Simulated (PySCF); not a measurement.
**MgO (magnesium oxide) at PBE0/6-31G(d) (spherical functions)**

Aim: the vertical ionisation energy of MgO (magnesium oxide) at PBE0/6-31G* (spherical functions), from 2 runs. 

Program for the calculation: PySCF 2.14.0.

### 1 The structure to begin with

MgO has 2 atoms, charge 0, and is taken as a singlet. SMILES: `[O]=[Mg]`. The shape comes from GFN2-xTB, which is rough for such elements, and wasn't checked as a minimum.

Bond lengths: O1–Mg2 1.642 Å.

### 2 A single-point energy at PBE0/6-31G(d) (spherical functions)

Contents of mol.xyz:

```xyz
2

O      0.000000     0.000000     0.000000
Mg     0.000000     0.000000     1.641970
```

Contents of run.py:

```python
from pyscf import gto, dft

system = gto.M(
    atom='mol.xyz',
    verbose=3,
    basis='6-31g*',
    max_memory=1860,
)

mf = dft.RKS(system)
mf.xc = 'pbe0'
mf.conv_tol = 1e-10
mf.grids.level = 3
mf.kernel()
if not mf.converged:
    mf = mf.newton().run(mf.mo_coeff, mf.mo_occ)

e_tot = mf.e_tot
print('E = %.10f Eh' % e_tot)
```

Command:

```sh
$ OMP_NUM_THREADS=1 python run.py
```

What it wrote:

```text
converged SCF energy = -274.994743194271
E = -274.9947431943 Eh
```

Wall time 1.4 s (1 thread of Arm Neoverse V1, shared host); peak memory 0.15 GiB.

### 3 The doublet cation, same level

Contents of job.py:

```python
from pyscf import gto, dft

molecule = gto.Mole()
molecule.atom = '''
O    0.000000   0.000000   0.000000
Mg   0.000000   0.000000   1.641970
'''
molecule.charge = 1
molecule.basis = '6-31g*'
molecule.max_memory = 1860
molecule.verbose = 4
molecule.spin = 1
molecule.build()

calc0 = dft.UKS(molecule, xc='pbe0')
calc0.conv_tol = 1e-10
calc0.grids.level = 3
calc0.kernel()
if not calc0.converged:
    calc0 = calc0.newton().run(calc0.mo_coeff, calc0.mo_occ)

e_final = calc0.e_tot
print('E(%s) = %.9f' % ('PBE0', e_final))
```

Command:

```sh
$ OMP_NUM_THREADS=1 python job.py
```

What it wrote:

```text
PySCF version 2.14.0

[INPUT] num. atoms = 2
[INPUT] num. electrons = 19
[INPUT] charge = 1
[INPUT] spin (= nelec alpha-beta = 2S) = 1
[INPUT] symmetry False subgroup None
[INPUT] Mole.unit = angstrom
[INPUT] Symbol           X                Y                Z      unit          X                Y                Z       unit  Magmom
[INPUT]  1 O      0.000000000000   0.000000000000   0.000000000000 AA    0.000000000000   0.000000000000   0.000000000000 Bohr   0.0
[INPUT]  2 Mg     0.000000000000   0.000000000000   1.641970000000 AA    0.000000000000   0.000000000000   3.102873604752 Bohr   0.0

nuclear repulsion = 30.9390623752687
number of shells = 14
number of NR pGTOs = 78
number of NR cGTOs = 32
basis = 6-31g*
ecp = {}

******** <class 'pyscf.dft.uks.UKS'> ********
method = UKS
initial guess = minao
damping factor = 0
level_shift factor = 0
DIIS = <class 'pyscf.scf.diis.CDIIS'>
diis_start_cycle = 1
diis_space = 8
diis_damp = 0
SCF conv_tol = 1e-10
SCF conv_tol_grad = None
SCF max_cycles = 50
direct_scf = True
direct_scf_tol = 1e-13
number electrons alpha = 10  beta = 9
XC library pyscf.dft.libxc version 7.0.0
    S. Lehtola, C. Steigemann, M. J.T. Oliveira, and M. A.L. Marques.,  SoftwareX 7, 1–5 (2018)
XC functionals = pbe0
radial grids:
    Treutler-Ahlrichs [JCP 102, 346 (1995); DOI:10.1063/1.469408] (M4) radial grids

becke partition: Becke, JCP 88, 2547 (1988); DOI:10.1063/1.454033
pruning grids: <function nwchem_prune>
grids dens level: 3
symmetrized grids: False
atomic radii adjust function: <function treutler_atomic_radii_adjust>
small_rho_cutoff = 0
Set gradient conv threshold to 1e-05
tot grids = 32664
init E= -275.023521818911
[... the frontier-level lines of each cycle are left out ...]


cycle= 1 E= -274.648681285535  delta_E= 0.375  |g|= 0.346  |ddm|= 1.16
cycle= 2 E= -274.215224665688  delta_E= 0.433  |g|= 0.965  |ddm|= 1.14
cycle= 3 E= -274.711422358903  delta_E= -0.496  |g|= 0.031  |ddm|= 0.868
cycle= 4 E= -274.712323070397  delta_E= -0.000901  |g|= 0.0099  |ddm|= 0.0703
cycle= 5 E= -274.712375478936  delta_E= -5.24e-05  |g|= 0.00193  |ddm|= 0.00858
cycle= 6 E= -274.712381121549  delta_E= -5.64e-06  |g|= 0.000606  |ddm|= 0.00444
cycle= 7 E= -274.712382579045  delta_E= -1.46e-06  |g|= 0.000181  |ddm|= 0.00321
cycle= 8 E= -274.712382753134  delta_E= -1.74e-07  |g|= 6.96e-05  |ddm|= 0.00136
cycle= 9 E= -274.712382762324  delta_E= -9.19e-09  |g|= 8.87e-06  |ddm|= 0.000293
cycle= 10 E= -274.712382762634  delta_E= -3.1e-10  |g|= 1.6e-06  |ddm|= 5.83e-05
cycle= 11 E= -274.712382762642  delta_E= -8.07e-12  |g|= 4.39e-07  |ddm|= 8.67e-06
Extra cycle  E= -274.712382762644  delta_E= -1.59e-12  |g|= 5.1e-07  |ddm|= 1.62e-06
converged SCF energy = -274.712382762644  <S^2> = 0.75704963  2S+1 = 2.0070372
E(PBE0) = -274.712382763
```

It took 1.7 s on 1 thread of Arm Neoverse V1, shared host; peak memory 0.15 GiB.

### 4 Summary of results

Level: PBE0/6-31G* (spherical functions).

| quantity | value |
| --- | --- |
| singlet MgO: total energy | -274.99474 Eh |
| singlet MgO: dipole moment | 6.57 D |
| singlet MgO: HOMO energy | -6.12 eV |
| singlet MgO: LUMO energy | -3.41 eV |
| singlet MgO: HOMO–LUMO gap | 2.70 eV |
| doublet cation: total energy | -274.71238 Eh |
| doublet cation: HOMO energy (highest over α and β) | -14.05 eV |
| doublet cation: LUMO energy (lowest over α and β) | -9.64 eV |
| doublet cation: ⟨S²⟩ | 0.757 |
| vertical ionisation energy (to the doublet cation) | 7.683 eV |

What this shows: The vertical ionisation energy comes to 7.68 eV (741 kJ/mol). The negative HOMO energy of the first species, 6.12 eV, lies 1.57 eV below that difference.
